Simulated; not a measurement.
System: trigonal Te. Method: r²SCAN (plane waves, PAW).

Run with plane-wave cutoff 600 eV, 12×12×6 k mesh (along the axes of the cell as run), scalar-relativistic PAW data made under PBE.

Cell (measured lattice):

```cif
data_Te3
_chemical_formula_sum 'Te3'
_space_group_name_H-M_alt 'P3121'
_space_group_IT_number 152
_space_group_name_Hall 'P 31 2"'
_cell_length_a 4.45110
_cell_length_b 4.45110
_cell_length_c 5.92620
_cell_angle_alpha 90.000
_cell_angle_beta 90.000
_cell_angle_gamma 120.000
loop_
_atom_site_label
_atom_site_type_symbol
_atom_site_symmetry_multiplicity
_atom_site_Wyckoff_symbol
_atom_site_fract_x
_atom_site_fract_y
_atom_site_fract_z
_atom_site_occupancy
Te1 Te 3 a 0.73400 0.73400 0.00000 1
```

Question: What does this level give for the elastic constant C11, Voigt–Reuss–Hill bulk modulus, elastic constant C33, elastic constant C12, elastic constant C13, elastic constant C44 and elastic constant C66?

Answer: 
* **elastic constant C11**: 36.1 GPa
* **Voigt–Reuss–Hill bulk modulus**: 26.6 GPa
* **elastic constant C33**: 75.8 GPa
* **elastic constant C12**: 10.2 GPa
* **elastic constant C13**: 25.9 GPa
* **elastic constant C44**: 34.4 GPa
* **elastic constant C66**: 13.0 GPa

Measured, for comparison: elastic constant C11 33 GPa, elastic constant C33 72 GPa, elastic constant C12 8 GPa, elastic constant C13 26 GPa, elastic constant C44 31 GPa (temperature not stated, no zero-point or thermal correction; as tabulated in Yi et al. (2018), arXiv:1712.00894). Computed (rounded) less measured: elastic constant C11 +9 % (against room or unstated temperature, where such soft solids are markedly softer), elastic constant C33 +5 % (against room or unstated temperature, where such soft solids are markedly softer), elastic constant C12 +27 % (against room or unstated temperature, where such soft solids are markedly softer), elastic constant C13 -0.4 % (against room or unstated temperature, where such soft solids are markedly softer), elastic constant C44 +11 % (against room or unstated temperature, where such soft solids are markedly softer). The lattice is held at its measured size, where this level is under about 1.2 to 1.3 GPa of compression; compression as a rule stiffens a crystal, so part of the excess may come from it.

Note: the cell isn't this level's own, so it is under some stress, which shifts stiffness and frequencies.

Elastic constants are with the ions relaxed.

Spin–orbit coupling is not included.

The computed numbers hold no vibrational or temperature effects.

Cost on a shared machine: about 70 core-minutes (a rough figure).
